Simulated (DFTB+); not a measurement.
DFTB+ input (SCC-DFTB): The folder sk holds the Slater-Koster set scc that CP2K ships.

```
Geometry = xyzFormat {
9

C      1.52595049     0.66962465    -0.00514131
C      0.01306672     0.83177596     0.01107469
S     -0.76842299    -0.82795444    -0.00401662
H     -2.04530251    -0.41196503     0.01342695
H     -0.30620621     1.36414052     0.90638732
H     -0.32262366     1.38796375    -0.86351038
H      2.00875442     1.64843170     0.00355520
H      1.87121493     0.11325855     0.86772264
H      1.85482770     0.13703792    -0.89891611
}
Hamiltonian = DFTB {
  SCC = Yes
  SCCTolerance = 1e-8
  MaxSCCIterations = 300
  Charge = 0
  SlaterKosterFiles = Type2FileNames {
    Prefix = "sk/"
    Separator = ""
    Suffix = ".spl"
    LowerCaseTypeName = Yes
  }
  MaxAngularMomentum {
    C = "p"
    H = "s"
    S = "d"
  }
  Filling = Fermi { Temperature [K] = 0 }
}
ParserOptions { ParserVersion = 14 }
```

Output:

```
|===============================================================================
|
|  DFTB+ development version
|
|  Copyright (C) 2006 - 2025  DFTB+ developers group
|
|===============================================================================
|
|  When publishing results obtained with DFTB+, please cite the following
|  reference:
|
|    Recent Developments in DFTB+, a Software Package for Efficient Atomistic
|    Quantum Mechanical Simulations, J. Phys. Chem. A 129, 5373−5390 (2025).
|    [https://doi.org/10.1021/acs.jpca.5c01146]
|
|  You should also cite additional publications crediting the parametrization
|  data you use. Please consult the documentation of the SK-files for the
|  references.
|
|===============================================================================

Reading input file 'dftb_in.hsd'
Parser version: 14

--------------------------------------------------------------------------------
Reading SK-files:
./sk/cc.spl
./sk/cs.spl
./sk/ch.spl
./sk/ss.spl
./sk/sh.spl
./sk/hh.spl
Done.

Processed input in HSD format written to 'dftb_pin.hsd'

Starting initialization...
--------------------------------------------------------------------------------
Mode:                        Static calculation
Self consistent charges:     Yes
SCC-tolerance:                 0.100000E-07
Max. scc iterations:                    300
Shell resolved Hubbard:      No
Spin polarisation:           No
Nr. of up electrons:            10.000000
Nr. of down electrons:          10.000000
Periodic boundaries:         No
Electronic solver:           Relatively robust
Mixer:                       Broyden mixer
Mixing parameter:                  0.200000
Nr. of chrg. vec. in memory:            300
Max. SCC-cycles:                        300
Electronic temperature:              0.100000E-07 H      0.272114E-06 eV
Initial charges:             Set automatically (system chrg:   0.000E+00)
Included shells:             C:  s, p
                             S:  s, p, d
                             H:  s
Extra options:
                             Mulliken analysis

--------------------------------------------------------------------------------

***  Geometry step: 0

 iSCC Total electronic   Diff electronic      SCC error
    1   -0.81803776E+01    0.00000000E+00    0.36839604E+00
    2   -0.81833259E+01   -0.81803776E+01    0.24015627E+00
    3   -0.81855723E+01   -0.29483285E-02    0.27399698E-01
    4   -0.81856003E+01   -0.22463293E-02    0.43568729E-02
    5   -0.81856006E+01   -0.28041768E-04    0.28751922E-02
    6   -0.81856009E+01   -0.28853294E-06    0.10299748E-03
    7   -0.81856009E+01   -0.27062894E-06    0.23351171E-04
    8   -0.81856009E+01   -0.11842261E-08    0.13461333E-05
    9   -0.81856009E+01   -0.72123640E-10    0.31357691E-07
   10   -0.81856009E+01   -0.19184654E-12    0.12997476E-07
>> Charges saved for restart in charges.bin
   11   -0.81856009E+01    0.00000000E+00    0.46912474E-11

Total Energy:                       -8.1118485394 H         -220.7346 eV
Extrapolated to 0K:                 -8.1118485394 H         -220.7346 eV
Total Mermin free energy:           -8.1118485394 H         -220.7346 eV
Force related energy:               -8.1118485394 H         -220.7346 eV

 Fermi distribution function

Calculation with static geometry

********************************************************************************
 iSCC Total electronic   Diff electronic      SCC error
   11   -0.81856009E+01    0.00000000E+00    0.46912474E-11
********************************************************************************

 Total charge:     0.00000000

 Atomic gross charges (e)
 Atom           Charge
    1      -0.17331388
    2      -0.03640323
    3      -0.21495013
    4       0.12012095
    5       0.05615076
    6       0.05615076
    7       0.05762110
    8       0.06731184
    9       0.06731184

Nr. of electrons (up):     20.00000000
Atom populations (up)
 Atom       Population
    1       4.17331388
    2       4.03640323
    3       6.21495013
    4       0.87987905
    5       0.94384924
    6       0.94384924
    7       0.94237890
    8       0.93268816
    9       0.93268816

l-shell populations (up)
 Atom Sh.   l       Population
    1   1   0       1.25450296
    1   2   1       2.91881092
    2   1   0       1.25047572
    2   2   1       2.78592751
    3   1   0       1.80146412
    3   2   1       4.39489288
    3   3   2       0.01859313
    4   1   0       0.87987905
    5   1   0       0.94384924
    6   1   0       0.94384924
    7   1   0       0.94237890
    8   1   0       0.93268816
    9   1   0       0.93268816

Orbital populations (up)
 Atom Sh.   l   m       Population  Label
    1   1   0   0       1.25450296  s
    1   2   1  -1       0.98142559  p_y
    1   2   1   0       0.99032112  p_z
    1   2   1   1       0.94706420  p_x
    2   1   0   0       1.25047572  s
    2   2   1  -1       0.89181622  p_y
    2   2   1   0       0.96346344  p_z
    2   2   1   1       0.93064785  p_x
    3   1   0   0       1.80146412  s
    3   2   1  -1       1.27858904  p_y
    3   2   1   0       1.98920533  p_z
    3   2   1   1       1.12709852  p_x
    3   3   2  -2      -0.00507718  d_xy
    3   3   2  -1       0.01907790  d_yz
    3   3   2   0      -0.00285908  d_z2
    3   3   2   1       0.00406223  d_xz
    3   3   2   2       0.00338926  d_x2-y2
    4   1   0   0       0.87987905  s
    5   1   0   0       0.94384924  s
    6   1   0   0       0.94384924  s
    7   1   0   0       0.94237890  s
    8   1   0   0       0.93268816  s
    9   1   0   0       0.93268816  s

Fermi level:                        -0.1291232680 H           -3.5136 eV
Band energy:                        -7.9040514308 H         -215.0802 eV
TS:                                  0.0000000000 H            0.0000 eV
Band free energy (E-TS):            -7.9040514308 H         -215.0802 eV
Extrapolated E(0K):                 -7.9040514308 H         -215.0802 eV
Input / Output electrons (q):     20.0000000000     20.0000000000

Energy H0:                          -8.1905059404 H         -222.8750 eV
Energy SCC:                          0.0049050764 H            0.1335 eV
Total Electronic energy:            -8.1856008640 H         -222.7415 eV
Repulsive energy:                    0.0737523245 H            2.0069 eV
Total energy:                       -8.1118485394 H         -220.7346 eV
Extrapolated to 0:                  -8.1118485394 H         -220.7346 eV
Total Mermin free energy:           -8.1118485394 H         -220.7346 eV
Force related energy:               -8.1118485394 H         -220.7346 eV

Non-constrained calculation

SCC converged

Dipole moment:   -0.02685482    0.46962301    0.00657034 au
Dipole moment:   -0.06825815    1.19366271    0.01670014 Debye
```
